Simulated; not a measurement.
# Si₂ (singlet): correlated methods under varied settings at distance Si1–Si2 = 3.220 Å

What do other methods and options give for Si₂ (singlet) at this geometry, and how long do they take?

Method: the settings change from run to run; program: unnamed code, Gaussian basis.

29 further runs of the same task are left out: 4 for a known fault of the program, 22 that didn't finish, 3 set aside as unsound or not needed.

## Step 1: The system

The geometry derives from a PBE0/def2-TZVP stationary point (not a proven minimum). One bond is set to the value named and the two fragments are kept rigid.

2 atoms, charge 0, spin multiplicity 1.

Atoms are counted from 1 here; the program's logs count them from 0.

No contacts short enough for the rule that draws bonds.

## Step 2: MP2 on RHF/6-31G

Input file in.yaml:

```yaml
crystal:
  periodic: [false, false, false]
  atoms:
    - {symbol: Si, position_ang: [0.000000, 0.000000, 0.000000]}
    - {symbol: Si, position_ang: [0.000000, 0.000000, 3.220000]}
basis:
  gaussian: {orbitals: 6-31G, point_charges: [{charge: 1.00, position_ang: [3.236, -0.499, -0.379]}]}
magnetization: {spin_polarized: false}
correlation: {method: mp2, electrons: valence}
output: {forces: true}
```

Started as:

```
$ dft run in.yaml --threads 1 --pin off --events-out ev --progress --plain --max-ram 2393MiB
```

The program printed:

```text
Functional definition: HF
  name "HF"
  cite "Fock, Z. Phys. 61, 126 (1930) doi:10.1007/BF01340294"
  parent pbe
  exchange = exact_x
  correlation = 0
280 factors; integrals over basis functions are off by at most 1.2e-4 eV
mean field evaluation 1: about -15715.2146 eV, gradient 1.7e1 eV
mean field evaluation 2: about -15715.2153 eV, gradient 1.7e1 eV
mean field evaluation 4: about -15717.5389 eV, gradient 1.7e0 eV
mean field evaluation 8: about -15717.8548 eV, gradient 3.5e-1 eV
mean field evaluation 16: about -15717.8563 eV, gradient 2.6e-6 eV
mean field evaluation 32: about -15717.0945 eV, gradient 2.4e0 eV
mean field evaluation 64: about -15714.3751 eV, gradient 1.7e1 eV
mean field -15717.85631311 eV, -577.6205655611 hartree, gradient 2.6e-6 eV, S^2 0.000000; 11 other end points of the search recorded, 0 dependent functions left out; unrestricted orbitals would lower it
mean field evaluation 96: about -15718.8362 eV, gradient 2.3e-1 eV
10 core orbitals not correlated: weight in the atoms' cores, before any rotation towards them, 1.000 or more for the frozen orbitals, at most 0.000 for the correlated occupied ones
reference -15717.85631311 eV, -577.6205655611 hartree; 4, 4 occupied and 12, 12 virtual orbitals, 280 factors
second order -1.78310273 eV of doubles, -0.00000000 eV of singles
the calculation of the forces begins
Total energy: -15719.63941584 eV, -577.6860933780 hartree
Atom 0 at     0.000000     0.000000     0.000000 Å, force     1.018009    -0.156980     2.532530 eV/Å
Atom 1 at     0.000000     0.000000     3.220000 Å, force    -0.073077     0.011269    -2.570485 eV/Å
Dipole moment:    -0.292877     0.045162     1.017094 e Å
```

It took 0.48 s on 1 thread of Arm Neoverse V1, shared host.

## Step 3: CCSDT(Q) on UHF/6-31G

Input file in.yaml:

```yaml
crystal:
  periodic: [false, false, false]
  atoms:
    - {symbol: Si, position_ang: [0.000000, 0.000000, 0.000000]}
    - {symbol: Si, position_ang: [0.000000, 0.000000, 3.220000]}
basis:
  gaussian: {orbitals: 6-31G}
magnetization: {spin_polarized: true, initial_magnetization: 0}
correlation: {method: ccsdt_q, electrons: outside_noble_gas}
scf: {lower_state_search: off}
```

Same command.

The program printed, shortened:

```text
Functional definition: HF
  name "HF"
  cite "Fock, Z. Phys. 61, 126 (1930) doi:10.1007/BF01340294"
  parent pbe
[...]
489 factors; integrals over basis functions are off by at most 3.6e-8 eV
[...]
mean field -15716.57977667 eV, -577.5736537122 hartree, gradient 1.2e-6 eV, S^2 0.000000; 0 other end points of the search recorded, 0 dependent functions left out
10 core orbitals not correlated: weight in the atoms' cores, before any rotation towards them, 1.000 or more for the frozen orbitals, at most 0.000 for the correlated occupied ones
reference -15716.57977667 eV, -577.5736537122 hartree; 4, 4 occupied and 12, 12 virtual orbitals, 489 factors
second order -3.45369167 eV of doubles, -0.00000000 eV of singles
cycle   1  -3.32434978 eV  change   -5.9e-1 eV  update   1.2e-1
[...]
cycle  43  -4.23419317 eV  change   -5.3e-7 eV  update   3.4e-7
perturbative correction -0.06389042 eV, -0.0023479298 hartree
WARN: these amplitudes may be one of several solutions (largest doubles amplitude 0.50, level shift 2.39 eV)
Total energy: -15720.87786026 eV, -577.7316053709 hartree
Checks for a lower state left out: stability, starts, cluster_reference, orbital_swaps, neighbouring_geometries, increment
```

It took 7 s on 1 thread of Arm Neoverse V1, shared host.

From the report: ⟨S²⟩ of the determinant 0.000 (pure singlet: 0.00); correlation -4.2981 eV; T1 0.025; largest double amplitude 0.50. The report flags that the cluster equations may have other roots.

## Step 4: CCSDT on RHF/aug-cc-pVDZ

Input file in.yaml:

```yaml
crystal:
  periodic: [false, false, false]
  atoms:
    - {symbol: Si, position_ang: [0.000000, 0.000000, 0.000000]}
    - {symbol: Si, position_ang: [0.000000, 0.000000, 3.220000]}
basis:
  gaussian: {orbitals: aug-cc-pVDZ}
magnetization: {spin_polarized: false}
correlation: {method: ccsdt, electrons: outside_noble_gas, diis_vectors: 12}
scf: {lower_state_search: full}
```

The command is unchanged.

The program printed, shortened:

```text
Functional definition: HF
  name "HF"
  cite "Fock, Z. Phys. 61, 126 (1930) doi:10.1007/BF01340294"
  parent pbe
[...]
958 factors; integrals over basis functions are off by at most 1.4e-7 eV
[...]
mean field -15717.97572878 eV, -577.6249540062 hartree, gradient 1.6e-6 eV, S^2 0.000000; 23 other end points of the search recorded, 0 dependent functions left out; unrestricted orbitals would lower it
[...]
determinant -15717.97572878 eV, -577.6249540062 hartree, with singles and doubles -15723.89432377 eV, -577.8424583601 hartree
determinant -15717.95622206 eV, -577.6242371472 hartree, with singles and doubles -15723.89077897 eV, -577.8423280911 hartree
determinant -15716.21918697 eV, -577.5604022850 hartree, with singles and doubles -15720.87970794 eV, -577.7316732717 hartree
determinant -15715.99979884 eV, -577.5523399200 hartree, with singles and doubles -15722.79926847 eV, -577.8022158203 hartree
[...]
determinant -15708.69041974 eV, -577.2837251925 hartree, with singles and doubles -15714.68331512 eV, -577.5039600359 hartree
determinant -15717.97572878 eV, -577.6249540062 hartree, with singles and doubles -15723.89263964 eV, -577.8423964694 hartree
determinant -15717.95622206 eV, -577.6242371472 hartree, with singles and doubles -15723.90309348 eV, -577.8427806411 hartree
[...]
unrestricted determinant -15720.29027090 eV, -577.7100118602 hartree, S^2 1.9416
10 core orbitals not correlated: weight in the atoms' cores, before any rotation towards them, 1.000 or more for the frozen orbitals, at most 0.000 for the correlated occupied ones
reference -15717.95622206 eV, -577.6242371472 hartree; 4, 4 occupied and 40, 40 virtual orbitals, 958 factors
second order -5.12281127 eV of doubles, -0.00000000 eV of singles
cycle   1  -5.25554652 eV  change   -6.7e-1 eV  update   1.5e-1
[...]
cycle  33  -6.58098540 eV  change    5.8e-8 eV  update   2.9e-7
WARN: these amplitudes may be one of several solutions (largest doubles amplitude 0.47, level shift 1.38 eV)
Total energy: -15724.53720746 eV, -577.8660838999 hartree
```

Wall time 27 s (1 thread of Arm Neoverse V1, shared host).

From the report: correlation -6.5810 eV; T1 0.041; largest double amplitude 0.47. The report flags that the cluster equations may have other roots.

## Step 5: CCSDT/6-31G

Input file in.yaml:

```yaml
crystal:
  periodic: [false, false, false]
  atoms:
    - {symbol: Si, position_ang: [0.000000, 0.000000, 0.000000]}
    - {symbol: Si, position_ang: [0.000000, 0.000000, 3.220000]}
basis:
  gaussian: {orbitals: 6-31G}
magnetization: {spin_polarized: true, initial_magnetization: 0}
hamiltonian: {xc: {name: PBE0}}
correlation: {method: ccsdt, electrons: outside_noble_gas}
```

The command is unchanged.

The program printed, shortened:

```text
Functional definition: PBE0
  name "PBE0"
  cite "Adamo & Barone, J. Chem. Phys. 110, 6158 (1999) doi:10.1063/1.478522"
  cite "Perdew, Burke & Ernzerhof, Phys. Rev. Lett. 77, 3865 (1996) doi:10.1103/PhysRevLett.77.3865"
  parent pbe
[...]
489 factors; integrals over basis functions are off by at most 3.6e-8 eV
[...]
mean field -15741.48770410 eV, -578.4890031621 hartree, gradient 1.5e-6 eV, S^2 1.122363; 22 other end points of the search recorded, 0 dependent functions left out
10 core orbitals not correlated: weight in the atoms' cores, before any rotation towards them, 1.000 or more for the frozen orbitals, at most 0.000 for the correlated occupied ones
reference -15718.21286794 eV, -577.6336687094 hartree; 4, 4 occupied and 12, 12 virtual orbitals, 489 factors
second order -1.71821354 eV of doubles, -0.20570876 eV of singles
cycle   1  -2.15898036 eV  change   -2.3e-1 eV  update   9.7e-2
[...]
cycle  14  -2.67428823 eV  change   -1.1e-7 eV  update   2.4e-7
WARN: these amplitudes may be one of several solutions (largest doubles amplitude 0.57, level shift 0.00 eV)
Total energy: -15720.88715617 eV, -577.7319469893 hartree
```

It took 12 s on 1 thread of Arm Neoverse V1, shared host.

From the report: ⟨S²⟩ of the determinant 1.122 (pure singlet: 0.00); correlation -2.6743 eV; T1 0.061; largest double amplitude 0.57. The determinant is far from a pure spin state, so its energy mixes those of several spin states (harmless only where they are near-degenerate, as at dissociation). The orbitals are Kohn-Sham ones, so correlation energy and T1 don't compare with those on Hartree-Fock orbitals. The report flags that the cluster equations may have other roots.

## Step 6: CCSDT on UHF/6-31G

Changes to in.yaml since step 5:

```diff
@@ -8,3 +8,3 @@
 magnetization: {spin_polarized: true, initial_magnetization: 0}
-hamiltonian: {xc: {name: PBE0}}
-correlation: {method: ccsdt, electrons: outside_noble_gas}
+correlation: {method: ccsdt, electrons: valence}
+accuracy: high
```

The command is unchanged.

The program printed, shortened:

```text
Functional definition: HF
  name "HF"
  cite "Fock, Z. Phys. 61, 126 (1930) doi:10.1007/BF01340294"
  parent pbe
[...]
499 factors; integrals over basis functions are off by at most 3.8e-9 eV
[...]
mean field -15718.95943877 eV, -577.6611046815 hartree, gradient 9.7e-8 eV, S^2 1.906374; 41 other end points of the search recorded, 0 dependent functions left out
determinant -15718.95943877 eV, -577.6611046815 hartree, with singles and doubles -15720.60135066 eV, -577.7214438305 hartree
determinant -15718.95481005 eV, -577.6609345791 hartree, with singles and doubles -15720.49355480 eV, -577.7174824058 hartree
determinant -15718.83702965 eV, -577.6566062292 hartree, with singles and doubles -15720.65181536 eV, -577.7232983740 hartree
determinant -15718.73574623 eV, -577.6528841321 hartree, with singles and doubles -15720.15991726 eV, -577.7052214521 hartree
[...]
determinant -15717.45569967 eV, -577.6058432889 hartree, with singles and doubles -15720.69252621 eV, -577.7247944700 hartree
determinant -15717.10927982 eV, -577.5931125942 hartree, with singles and doubles -15720.60494212 eV, -577.7215758142 hartree
determinant -15716.65173582 eV, -577.5762981622 hartree, with singles and doubles -15720.58347796 eV, -577.7207870209 hartree
10 core orbitals not correlated: weight in the atoms' cores, before any rotation towards them, 1.000 or more for the frozen orbitals, at most 0.000 for the correlated occupied ones
reference -15718.22364098 eV, -577.6340646112 hartree; 4, 4 occupied and 12, 12 virtual orbitals, 499 factors
second order -1.34770011 eV of doubles, -0.00000000 eV of singles
cycle   1  -1.78380957 eV  change   -4.4e-1 eV  update   1.1e-1
[...]
cycle  95  -2.78251329 eV  change   1.3e-10 eV  update  3.3e-10
WARN: these amplitudes may be one of several solutions (largest doubles amplitude 0.92, level shift 0.00 eV)
Total energy: -15721.00615427 eV, -577.7363200888 hartree
```

Wall time 17 s (1 thread of Arm Neoverse V1, shared host).

From the report: ⟨S²⟩ of the determinant 1.242 (pure singlet: 0.00); correlation -2.7825 eV; T1 0.182; largest double amplitude 0.92. The determinant is far from a pure spin state, so its energy mixes those of several spin states (harmless only where they are near-degenerate, as at dissociation). The report flags that the cluster equations may have other roots.

## Step 7: CCSD(T) on RHF/def2-SVP

Input file in.yaml:

```yaml
crystal:
  periodic: [false, false, false]
  atoms:
    - {symbol: Si, position_ang: [0.000000, 0.000000, 0.000000]}
    - {symbol: Si, position_ang: [0.000000, 0.000000, 3.220000]}
basis:
  gaussian: {orbitals: def2-SVP}
magnetization: {spin_polarized: false}
correlation: {method: ccsd_t, electrons: outside_noble_gas}
accuracy: high
```

The command is unchanged.

The program printed, shortened:

```text
Functional definition: HF
  name "HF"
  cite "Fock, Z. Phys. 61, 126 (1930) doi:10.1007/BF01340294"
  parent pbe
[...]
532 factors; integrals over basis functions are off by at most 3.7e-9 eV
[...]
mean field -15712.49655689 eV, -577.4235981530 hartree, gradient 1.6e-8 eV, S^2 0.000000; 16 other end points of the search recorded, 0 dependent functions left out; unrestricted orbitals would lower it
[...]
determinant -15712.49655689 eV, -577.4235981530 hartree, with singles and doubles -15718.26288805 eV, -577.6355069146 hartree
determinant -15712.45196019 eV, -577.4219592547 hartree, with singles and doubles -15718.24386016 eV, -577.6348076525 hartree
determinant -15710.85605302 eV, -577.3633107478 hartree, with singles and doubles -15715.17362429 eV, -577.5219785652 hartree
determinant -15710.43653052 eV, -577.3478935801 hartree, with singles and doubles -15717.22448519 eV, -577.5973463134 hartree
[...]
determinant -15712.49655689 eV, -577.4235981530 hartree, with singles and doubles -15718.24039532 eV, -577.6346803221 hartree
determinant -15712.45196019 eV, -577.4219592547 hartree, with singles and doubles -15718.25597524 eV, -577.6352528735 hartree
unrestricted determinant -15714.96077956 eV, -577.5141566659 hartree, S^2 1.9303
10 core orbitals not correlated: weight in the atoms' cores, before any rotation towards them, 1.000 or more for the frozen orbitals, at most 0.000 for the correlated occupied ones
reference -15712.45196019 eV, -577.4219592547 hartree; 4, 4 occupied and 22, 22 virtual orbitals, 532 factors
second order -4.98731668 eV of doubles, -0.00000000 eV of singles
cycle   1  -4.96184254 eV  change   -8.7e-1 eV  update   1.2e-1
[...]
cycle  36  -5.80400422 eV  change   2.2e-10 eV  update  4.3e-10
perturbative correction -0.54080539 eV, -0.0198742316 hartree
WARN: these amplitudes may be one of several solutions (largest doubles amplitude 0.42, level shift 2.58 eV)
Total energy: -15718.79676981 eV, -577.6551267074 hartree
```

Run time: 5 s. Hardware: 1 thread of Arm Neoverse V1, shared host.

From the report: correlation -6.3448 eV; T1 0.030; largest double amplitude 0.42. The report flags that the cluster equations may have other roots.

## Step 8: CASSCF(2,10)/6-31G

Input file in.yaml:

```yaml
crystal:
  periodic: [false, false, false]
  atoms:
    - {symbol: Si, position_ang: [0.000000, 0.000000, 0.000000]}
    - {symbol: Si, position_ang: [0.000000, 0.000000, 3.220000]}
basis:
  gaussian: {orbitals: 6-31G}
correlation: {active_space: {window: {electrons: 2, orbitals: 10}}}
output: {forces: true}
```

Launched as before.

The program printed, shortened:

```text
Functional definition: HF
  name "HF"
  cite "Fock, Z. Phys. 61, 126 (1930) doi:10.1007/BF01340294"
  parent pbe
[...]
280 factors; integrals over basis functions are off by at most 1.2e-4 eV
[...]
mean field -15716.65169616 eV, -577.5762967047 hartree, gradient 2.6e-6 eV, S^2 0.000000; 11 other end points of the search recorded, 0 dependent functions left out
reference -15716.65169616 eV, -577.5762967047 hartree; 14, 14 occupied and 12, 12 virtual orbitals, 280 factors
state -15718.37393169 eV, -577.6395876932 hartree
[...]
Total energy: -15718.37393169 eV, -577.6395876932 hartree
Atom 0 at     0.000000     0.000000     0.000000 Å, force     0.000000    -0.000000     1.769177 eV/Å
Atom 1 at     0.000000     0.000000     3.220000 Å, force    -0.000000     0.000000    -1.769177 eV/Å
Dipole moment:     0.000000     0.000000     0.000000 e Å
```

Run time: 11 s. Hardware: 1 thread of Arm Neoverse V1, shared host.

From the report: 100 determinants; active occupations 0.72, 0.72, 0.28, 0.28, 0.00, 0.00, 0.00, 0.00, 0.00, 0.00.

## Step 9: CISD/6-31G

Changes to in.yaml since step 8:

```diff
@@ -7,3 +7,4 @@
   gaussian: {orbitals: 6-31G}
-correlation: {active_space: {window: {electrons: 2, orbitals: 10}}}
+correlation: {active_space: {ras: {orbitals: [4, 0, 12], electrons: 8, max_holes: 2, max_particles: 2}, fixed_orbitals: true}}
+accuracy: high
 output: {forces: true}
```

Same command.

The program printed, shortened:

```text
Functional definition: HF
  name "HF"
  cite "Fock, Z. Phys. 61, 126 (1930) doi:10.1007/BF01340294"
  parent pbe
[...]
499 factors; integrals over basis functions are off by at most 3.8e-9 eV
[...]
mean field -15716.65173583 eV, -577.5762981626 hartree, gradient 2.0e-8 eV, S^2 0.000000; 11 other end points of the search recorded, 0 dependent functions left out
reference -15716.65173583 eV, -577.5762981626 hartree; 14, 14 occupied and 12, 12 virtual orbitals, 499 factors
state -15719.90447249 eV, -577.6958340300 hartree
[...]
Total energy: -15719.90447249 eV, -577.6958340300 hartree
Atom 0 at     0.000000     0.000000     0.000000 Å, force     0.000000    -0.000000     2.468661 eV/Å
Atom 1 at     0.000000     0.000000     3.220000 Å, force     0.000000     0.000000    -2.468661 eV/Å
Dipole moment:     0.000000    -0.000000     0.000000 e Å
```

Run time: 1.1 s. Hardware: 1 thread of Arm Neoverse V1, shared host.

From the report: 889 determinants.

## Step 10: CCSD(T) on UHF/6-31G

Input file in.yaml:

```yaml
crystal:
  periodic: [false, false, false]
  atoms:
    - {symbol: Si, position_ang: [0.000000, 0.000000, 0.000000]}
    - {symbol: Si, position_ang: [0.000000, 0.000000, 3.220000]}
basis:
  gaussian: {orbitals: 6-31G}
magnetization: {spin_polarized: true, initial_magnetization: 0}
correlation: {method: ccsd_t, electrons: all}
```

The command is unchanged.

The program printed, shortened:

```text
Functional definition: HF
  name "HF"
  cite "Fock, Z. Phys. 61, 126 (1930) doi:10.1007/BF01340294"
  parent pbe
[...]
280 factors; integrals over basis functions are off by at most 1.2e-4 eV
[...]
mean field -15718.95940754 eV, -577.6611035338 hartree, gradient 4.4e-8 eV, S^2 1.906374; 40 other end points of the search recorded, 0 dependent functions left out
determinant -15718.95940754 eV, -577.6611035338 hartree, with singles and doubles -15720.78684217 eV, -577.7282605178 hartree
determinant -15718.95477728 eV, -577.6609333749 hartree, with singles and doubles -15720.67910411 eV, -577.7243012170 hartree
determinant -15718.83700190 eV, -577.6566052095 hartree, with singles and doubles -15720.83685101 eV, -577.7300983086 hartree
determinant -15718.73570704 eV, -577.6528826918 hartree, with singles and doubles -15720.34495649 eV, -577.7120215183 hartree
[...]
determinant -15718.09067687 eV, -577.6291782703 hartree, with singles and doubles -15720.71224557 eV, -577.7255191432 hartree
determinant -15718.07621027 eV, -577.6286466328 hartree, with singles and doubles -15720.93486095 eV, -577.7337001075 hartree
determinant -15718.03305882 eV, -577.6270608460 hartree, with singles and doubles -15720.93921131 eV, -577.7338599804 hartree
determinant -15717.45563098 eV, -577.6058407645 hartree, with singles and doubles -15720.87660629 eV, -577.7315592882 hartree
determinant -15717.10920304 eV, -577.5931097723 hartree, with singles and doubles -15720.78767582 eV, -577.7282911538 hartree
reference -15718.22359015 eV, -577.6340627435 hartree; 14, 14 occupied and 12, 12 virtual orbitals, 280 factors
second order -1.55027894 eV of doubles, -0.00000000 eV of singles
cycle   1  -2.73488168 eV  change   -2.4e-4 eV  update   1.5e-4
[...]
cycle   6  -2.73462378 eV  change    8.4e-6 eV  update   9.0e-6
perturbative correction -0.13362413 eV, -0.0049105961 hartree
Total energy: -15721.09183806 eV, -577.7394689099 hartree
```

Wall time 28 s (1 thread of Arm Neoverse V1, shared host).

From the report: ⟨S²⟩ of the determinant 1.242 (pure singlet: 0.00); correlation -2.8682 eV; T1 0.071; largest double amplitude 0.29. The determinant is far from a pure spin state, so its energy mixes those of several spin states (harmless only where they are near-degenerate, as at dissociation).

## Step 11: All runs side by side

Where basis and cores are those of an earlier FCI/6-31G run (-15720.9147 eV), and the state is the same kind, the miss against it is given. † marks a result that the program doubts.

| level | correlated | functions | energy (eV) | from FCI (meV) | time |
| --- | --- | --- | --- | --- | --- |
| MP2 on RHF/6-31G (beside a point charge) | valence | 26 | -15719.6394 |  | 0.48 s |
| CCSDT(Q) on UHF/6-31G † | outside noble gas | 26 | -15720.8779 | 36.8 | 7 s |
| CCSDT on RHF/aug-cc-pVDZ † | outside noble gas | 54 | -15724.5372 |  | 27 s |
| CCSDT/6-31G (on PBE0 orbitals) † | outside noble gas | 26 | -15720.8872 | 27.6 | 12 s |
| CCSDT on UHF/6-31G † | valence | 26 | -15721.0062 | -91.4 | 17 s |
| CCSD(T) on RHF/def2-SVP † | outside noble gas | 36 | -15718.7968 |  | 5 s |
| CASSCF(2,10)/6-31G |  | 26 | -15718.3739 | 2540.8 | 11 s |
| CISD/6-31G | outside noble gas | 26 | -15719.9045 | 1010.2 | 1.1 s |
| CCSD(T) on UHF/6-31G | all | 26 | -15721.0918 |  | 28 s |

## Step 12: Outcome

| quantity | value |
| --- | --- |
| runs | 9 |
| quickest | MP2 on RHF/6-31G (beside a point charge), 0.48 s |
| slowest | CCSD(T) on UHF/6-31G, 28 s |

Total energies in different bases, with other cores or another treatment of relativity can't be set against each other. CCSD(T) on UHF/6-31G took 57 times as long as MP2 on RHF/6-31G (beside a point charge); the jobs differ in more than the method. Among the correlated runs with a miss given, it spans -91 to +1010 meV. Hartree-Fock, CASSCF and CASCI lack dynamic correlation by design. Cores frozen from Kohn-Sham orbitals shift the total energy.
